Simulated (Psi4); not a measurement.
# C3H4 (SMILES C#CC): wB97M-V/def2-SVPD, part 2 of 2

Psi4 1.11. Earlier steps stand in the parts before.

## (3) The doublet cation, same level

Contents of calc.dat:

```
memory 2200 mb

molecule {
  1 2
  C     -2.54582014    -1.26530392    -1.49658750
  C     -0.74895515    -0.37225715    -0.44051406
  C      1.42131971     0.70636073     0.83559910
  H     -4.13899154    -2.05691019    -2.43343813
  H      2.38337928     2.07280279    -0.37671690
  H      0.84975315     1.67773665     2.56537880
  H      2.77935249    -0.76242890     1.34627869
  units bohr
  symmetry c1
  no_reorient
  no_com
}

set {
  reference uks
  puream true
  e_convergence 1e-09
  d_convergence 1e-08
  scf_type pk
  dft_radial_points 99
  dft_spherical_points 590
  maxiter 100
}

e_tot, wfn = energy("wb97m-v/def2-SVPD", return_wfn=True)
print_variables()
```

Started as:

```
$ psi4 -i calc.dat -o calc.out -n 1
```

calc.out:

```text
Psi4 1.11 release

   => Loading Basis Set <=

    Name: DEF2-SVPD
    Role: ORBITAL
    Keyword: BASIS

         ---------------------------------------------------------
                                   SCF
                              UKS Reference
                        1 Threads,   2098 MiB Core
         ---------------------------------------------------------

  ==> Geometry <==

    Molecular point group: c1
    Full point group: C1

    Geometry (in Bohr), charge = 1, multiplicity = 2:

       Center              X                  Y                   Z               Mass
    ------------   -----------------  -----------------  -----------------  -----------------
         C           -2.545820140000    -1.265303920000    -1.496587500000    12.000000000000
         C           -0.748955150000    -0.372257150000    -0.440514060000    12.000000000000
         C            1.421319710000     0.706360730000     0.835599100000    12.000000000000
         H           -4.138991540000    -2.056910190000    -2.433438130000     1.007825032230
         H            2.383379280000     2.072802790000    -0.376716900000     1.007825032230
         H            0.849753150000     1.677736650000     2.565378800000     1.007825032230
         H            2.779352490000    -0.762428900000     1.346278690000     1.007825032230

  Running in c1 symmetry.

  Rotational constants: A =      5.35043  B =      0.26677  C =      0.26677 [cm^-1]
  Rotational constants: A = 160401.92989  B =   7997.65399  C =   7997.65231 [MHz]
  Nuclear repulsion =   58.945343807436494

  Charge       = 1
  Multiplicity = 2
  Electrons    = 21
  Nalpha       = 11
  Nbeta        = 10

  ==> Algorithm <==

  SCF Algorithm Type is PK.
  DIIS enabled.
  MOM disabled.
  Fractional occupation disabled.
  Guess Type is SAD.
  Energy threshold   = 1.00e-09
  Density threshold  = 1.00e-08
  Integral threshold = 1.00e-12

  ==> Primary Basis <==

  Basis Set: DEF2-SVPD
    Blend: DEF2-SVPD
    Number of shells: 40
    Number of basis functions: 92
    Number of Cartesian functions: 98
    Spherical Harmonics?: true
    Max angular momentum: 2

  ==> DFT Potential <==

   => LibXC <=

    Version 7.1.2

   => Composite Functional: WB97M-V <=

    wB97M-V Hyb-GGA Exchange-Correlation Functional

    Deriv               =              1
    GGA                 =           TRUE
    Meta                =           TRUE

    Exchange Hybrid     =           TRUE
    MP2 Hybrid          =          FALSE

   => Exchange-Correlation Functionals <=

    1.0000   wB97M-V exchange-correlation functional

   => Exact (HF) Exchange <=

    0.8500            HF,LR [omega = 0.3000]
    0.1500               HF

   => LibXC Density Thresholds  <==

    XC_HYB_MGGA_XC_WB97M_V:  1.00E-13

   => VV10 Non-Local Parameters <=

    VV10 B              =     6.0000E+00
    VV10 C              =     1.0000E-02

   => Molecular Quadrature <=

    Radial Scheme          =       TREUTLER
    Pruning Scheme         =           NONE
    Nuclear Scheme         =       TREUTLER

    Blocking Scheme        =         OCTREE
    BS radius alpha        =              1
    Pruning alpha          =              1
    Radial Points          =             99
    Spherical Points       =            590
    Total Points           =         391605
    Total Blocks           =           2828
    Max Points             =            256
    Max Functions          =             92
    Weights Tolerance      =       1.00E-15

  ==> Integral Setup <==

  Using in-core PK algorithm.
   Calculation information:
      Number of atoms:                   7
      Number of AO shells:              40
      Number of primitives:             66
      Number of atomic orbitals:        98
      Number of basis functions:        92

      Integral cutoff                 1.00e-12
      Number of threads:                 1

  Performing in-core PK
  Using 27458343 doubles for integral storage.
  We computed 333816 shell quartets total.
  Whereas there are 336610 unique shell quartets.

  Computing range-separated integrals for PK
  We computed 333816 wK shell quartets total.
  Whereas there are 336610 wK unique shell quartets.

  ==> DiskJK: Disk-Based J/K Matrices <==

    J tasked:                  Yes
    K tasked:                  Yes
    wK tasked:                 Yes
    Omega:               3.000E-01
    Memory [MiB]:              546
    Schwarz Cutoff:          1E-12

  Cached 33.3% of DFT collocation blocks in 0.810 [GiB].

  Minimum eigenvalue in the overlap matrix is 3.6716105472E-05.
  Reciprocal condition number of the overlap matrix is 4.3723787701E-06.
    Using symmetric orthogonalization.

  ==> Pre-Iterations <==

  SCF Guess: Superposition of Atomic Densities via on-the-fly atomic UHF (no occupation information).

   -------------------------
    Irrep   Nso     Nmo
   -------------------------
     A         92      92
   -------------------------
    Total      92      92
   -------------------------

  ==> Iterations <==

                        Total Energy        Delta E     RMS |[F,P]|

   @UKS iter SAD:  -115.74429237052890   -1.15744e+02   0.00000e+00
   @UKS iter   1:  -116.07924565731656   -3.34953e-01   3.04459e-03 DIIS/ADIIS
   @UKS iter   2:  -116.11667968949725   -3.74340e-02   1.43247e-03 DIIS/ADIIS
   @UKS iter   3:  -116.12597679704649   -9.29711e-03   3.41533e-04 DIIS/ADIIS
   @UKS iter   4:  -116.12689499709499   -9.18200e-04   1.36364e-04 DIIS/ADIIS
   @UKS iter   5:  -116.12717522025164   -2.80223e-04   6.45031e-05 DIIS
   @UKS iter   6:  -116.12726064526493   -8.54250e-05   3.92487e-05 DIIS
   @UKS iter   7:  -116.12728672847499   -2.60832e-05   1.03880e-05 DIIS
   @UKS iter   8:  -116.12728965593601   -2.92746e-06   2.58992e-06 DIIS
   @UKS iter   9:  -116.12728980353207   -1.47596e-07   6.38048e-07 DIIS
   @UKS iter  10:  -116.12728981026997   -6.73791e-09   1.95261e-07 DIIS
   @UKS iter  11:  -116.12728981106214   -7.92170e-10   6.51726e-08 DIIS
   @UKS iter  12:  -116.12728981116878   -1.06638e-10   3.43444e-08 DIIS
   @UKS iter  13:  -116.12728981120816   -3.93783e-11   1.74993e-08 DIIS
   @UKS iter  14:  -116.12728981122328   -1.51203e-11   9.64075e-09 DIIS
  Energy and wave function converged.

  ==> Post-Iterations <==

   Electrons on quadrature grid:
      Nalpha   =   10.9999999814 ; deviation = -1.857e-08
      Nbeta    =    9.9999999860 ; deviation = -1.396e-08
      Ntotal   =   20.9999999675 ; deviation = -3.252e-08

   @Spin Contamination Metric:   2.086381958E-03
   @S^2 Expected:                7.500000000E-01
   @S^2 Observed:                7.520863820E-01
   @S   Expected:                5.000000000E-01
   @S   Observed:                5.000000000E-01

    Orbital Energies [Eh]
    ---------------------

    Alpha Occupied:

       1A    -10.711481     2A    -10.698373     3A    -10.620159
       4A     -1.220818     5A     -1.102796     6A     -0.926270
       7A     -0.832865     8A     -0.799711     9A     -0.785703
      10A     -0.697189    11A     -0.676101

    Alpha Virtual:

      12A     -0.169689    13A     -0.150842    14A     -0.114314
      15A     -0.075275    16A     -0.054058    17A     -0.006554
      18A     -0.002748    19A      0.012492    20A      0.013510
      21A      0.015875    22A      0.044177    23A      0.049689
      24A      0.050701    25A      0.112478    26A      0.113168
      27A      0.133785    28A      0.139592    29A      0.144559
      30A      0.189098    31A      0.192314    32A      0.197607
      33A      0.216023    34A      0.226841    35A      0.230356
      36A      0.236237    37A      0.254866    38A      0.256397
      39A      0.287679    40A      0.290260    41A      0.296203
      42A      0.347077    43A      0.351412    44A      0.363505
      45A      0.365494    46A      0.366725    47A      0.398051
      48A      0.404140    49A      0.499262    50A      0.662657
      51A      0.676014    52A      0.683147    53A      0.782282
      54A      0.787724    55A      0.793162    56A      0.826104
      57A      0.833962    58A      0.836228    59A      0.857310
      60A      0.903694    61A      0.987574    62A      0.997060
      63A      1.007993    64A      1.210724    65A      1.296906
      66A      1.312765    67A      1.386621    68A      1.389506
      69A      1.429334    70A      1.454290    71A      1.454819
      72A      1.513349    73A      1.602262    74A      1.613396
      75A      1.758293    76A      1.761875    77A      1.809421
      78A      1.813406    79A      1.907599    80A      1.954244
      81A      1.963571    82A      2.027408    83A      2.185173
      84A      2.303372    85A      2.306516    86A      2.564460
      87A      2.703043    88A      2.720482    89A      2.893937
      90A      2.902187    91A      2.915625    92A      3.642926

    Beta Occupied:

       1A    -10.706180     2A    -10.690162     3A    -10.619799
       4A     -1.190730     5A     -1.091401     6A     -0.914799
       7A     -0.825434     8A     -0.780245     9A     -0.765323
      10A     -0.661857

    Beta Virtual:

      11A     -0.390927    12A     -0.139175    13A     -0.119908
      14A     -0.114558    15A     -0.072372    16A     -0.052134
      17A     -0.003945    18A     -0.001943    19A      0.013763
      20A      0.014447    21A      0.018823    22A      0.050699
      23A      0.052086    24A      0.060262    25A      0.112197
      26A      0.114498    27A      0.140355    28A      0.142095
      29A      0.146341    30A      0.191674    31A      0.193367
      32A      0.198794    33A      0.219384    34A      0.226847
      35A      0.230077    36A      0.238782    37A      0.254917
      38A      0.256611    39A      0.287492    40A      0.290565
      41A      0.297582    42A      0.348159    43A      0.352050
      44A      0.364242    45A      0.367463    46A      0.367674
      47A      0.401109    48A      0.405162    49A      0.503139
      50A      0.680219    51A      0.680954    52A      0.689639
      53A      0.789141    54A      0.794527    55A      0.795359
      56A      0.839563    57A      0.839926    58A      0.846722
      59A      0.869748    60A      0.913174    61A      1.002731
      62A      1.007522    63A      1.010535    64A      1.218255
      65A      1.322912    66A      1.325892    67A      1.391818
      68A      1.392648    69A      1.432086    70A      1.492920
      71A      1.500800    72A      1.518072    73A      1.615879
      74A      1.619587    75A      1.777983    76A      1.778657
      77A      1.836480    78A      1.842213    79A      1.915298
      80A      1.971092    81A      1.971203    82A      2.041830
      83A      2.194118    84A      2.314968    85A      2.316849
      86A      2.574260    87A      2.733923    88A      2.734330
      89A      2.905938    90A      2.907436    91A      2.943020
      92A      3.687966

    Final Occupation by Irrep:
              A
    DOCC [    10 ]
    SOCC [     1 ]
    NA   [    11 ]
    NB   [    10 ]

  @UKS Final Energy:  -116.12728981122328

   => Energetics <=

    Nuclear Repulsion Energy =             58.9453438074364939
    One-Electron Energy =                -265.2936348247162641
    Two-Electron Energy =                 102.2383647377881886
    DFT Exchange-Correlation Energy =     -12.1031998560401721
    Empirical Dispersion Energy =           0.0000000000000000
    VV10 Nonlocal Energy =                  0.0858363243084795
    Total Energy =                       -116.1272898112232781

  UHF NO Occupations:
  HONO-2 :    9  A 1.9996930
  HONO-1 :   10  A 1.9996117
  HONO-0 :   11  A 1.0000000
  LUNO+0 :   12  A 0.0003883
  LUNO+1 :   13  A 0.0003070
  LUNO+2 :   14  A 0.0001720
  LUNO+3 :   15  A 0.0001188

Computation Completed

Properties will be evaluated at   0.000000,   0.000000,   0.000000 [a0]

Properties computed using the SCF density matrix

 Multipole Moments:

 ------------------------------------------------------------------------------------
     Multipole            Electronic (a.u.)      Nuclear  (a.u.)        Total (a.u.)
 ------------------------------------------------------------------------------------

 L = 1.  Multiply by 2.5417464519 to convert [e a0] to [Debye]
 Dipole X            :          8.5705762           -9.3672401           -0.7966639
 Dipole Y            :          4.2855786           -4.6560017           -0.3704231
 Dipole Z            :          5.0761343           -5.5075123           -0.4313780
 Magnitude           :                                                    0.9787612

 ------------------------------------------------------------------------------------

	total time  =        135 seconds =       2.25 minutes

  Variable Map:
  ----------------------------------------------------------------------------
  "CURRENT ENERGY"              =>    -116.127289811223
  "CURRENT REFERENCE ENERGY"    =>    -116.127289811223
  "DD SOLVATION ENERGY"         =>       0.000000000000
  "DFT FUNCTIONAL TOTAL ENERGY" =>    -116.127289811223
  "DFT TOTAL ENERGY"            =>    -116.127289811223
  "DFT VV10 ENERGY"             =>       0.085836324308
  "DFT XC ENERGY"               =>     -12.103199856040
  "GRID ELECTRONS ALPHA"        =>      10.999999981433
  "GRID ELECTRONS BETA"         =>       9.999999986042
  "GRID ELECTRONS TOTAL"        =>      20.999999967475
  "NUCLEAR REPULSION ENERGY"    =>      58.945343807436
  "ONE-ELECTRON ENERGY"         =>    -265.293634824716
  "PCM POLARIZATION ENERGY"     =>       0.000000000000
  "PE ENERGY"                   =>       0.000000000000
  "SCF ITERATION ENERGY"        =>    -116.127289811223
  "SCF ITERATIONS"              =>      14.000000000000
  "SCF TOTAL ENERGY"            =>    -116.127289811223
  "TWO-ELECTRON ENERGY"         =>     102.238364737788
  "XC GRID RADIAL POINTS"       =>      99.000000000000
  "XC GRID SPHERICAL POINTS"    =>     590.000000000000
  "XC GRID TOTAL POINTS"        =>  391605.000000000000

  Array Variable Map:
  ----------------------------------------------------------------------------
  "CURRENT DIPOLE"              =>      -0.796663876805 ... -0.431378016227 1 by 3
  "SCF DIPOLE"                  =>      -0.796663876805 ... -0.431378016227 1 by 3
  "SCF TOTAL ENERGIES"          =>    -115.744292370529 ... -116.127289811223 1 by 15

    Psi4 run time: 0:02:14.49
```

It took 2.3 min on 1 thread of AMD EPYC 9R45 (Zen 5), shared host; peak memory 1.3 GiB.

## (4) Summary of results

This closing draws on all 2 parts.

At wB97M-V/def2-SVPD:

| quantity | value |
| --- | --- |
| singlet C3H4: total energy | -116.50778 Eh |
| singlet C3H4: dipole moment | 0.78 D |
| singlet C3H4: HOMO energy | -10.04 eV |
| singlet C3H4: LUMO energy | 1.72 eV |
| singlet C3H4: HOMO–LUMO gap | 11.76 eV |
| doublet cation: total energy | -116.12729 Eh |
| doublet cation: HOMO energy (highest over α and β) | -18.01 eV |
| doublet cation: LUMO energy (lowest over α and β) | -10.64 eV |
| doublet cation: ⟨S²⟩ | 0.752 |
| vertical ionisation energy (to the doublet cation) | 10.354 eV |

What this shows: Removing an electron at fixed nuclei costs 10.35 eV (999 kJ/mol). The negative HOMO energy of the first species, 10.04 eV, lies 0.31 eV below that difference. At wB97M-V/def2-SVPD: The measured dipole moment is 0.78 D (NIST CCCBDB); the computed value is within 0.01 D.
